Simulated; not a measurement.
AlNi (CsCl type, space group No. 221), DFT-PBE with PAW potentials, all energies at zero smearing, with the estimated change up to a 700 eV cutoff added, with one set of potentials and settings (totals compare only within such a set). Cell of 2 atoms (1 Al, 1 Ni): -6378.532 eV.

| element | reference phase | E (eV/atom) |
|---|---|---|
| Al | Fm-3m, 1 atoms in the cell | -537.5049 |
| Ni | Fm-3m, 1 atoms in the cell, spin-polarised | -5839.7239 |

Formation energy per atom, worked out: (-6378.532 − 1×(-537.5049) − 1×(-5839.7239))/2 = -0.651 eV/atom (-63 kJ per mol of atoms), at 0 K, without zero-point energy or fitted corrections.

Measured, for comparison: ΔH_f (eV/atom) -0.64 [room temperature; 298 K; as given in Amanda Wang, Ryan Kingsbury, Matthew McDermott et al., Scientific Reports (2021), doi:10.1038/s41598-021-94550-5] against -0.65. The calculation is for a static lattice.

Space group Pm-3m (CsCl type). The cell was relaxed with PBE under the symmetry of its start. No spin polarisation was allowed. The references are the lowest solids computed at this level, not always the standard phases.

Potentials: the later of the program's two PAW sets.
